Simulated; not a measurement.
Q: KNbO$_{3}$ (cubic perovskite, space group No. 221) is relaxed with LDA in a plane-wave PAW code. What lattice parameters of the conventional cell result?

A: a = 3.954 Å.

Q: Is it a metal or does it have a gap at this level?

A: A gap of 1.55 eV, indirect.

Measured, for comparison: a (Å) 4.020 [high temperature; as given in Yubo Zhang, Jianwei Sun, John P. Perdew et al., Physical review. B. (2017), arXiv:1702.04817] against 3.954. The calculation is for a static lattice.

Space group Pm-3m (cubic perovskite). This is a known high-temperature phase of the composition, computed here at zero pressure and temperature. Symmetry was held in the LDA relaxation. At this level the phase is dynamically unstable (imaginary phonons). No spin polarisation was allowed. Scalar-relativistic: spin–orbit coupling is off unless named, which matters more the heavier the elements.

Potentials: the later of the program's two PAW sets.
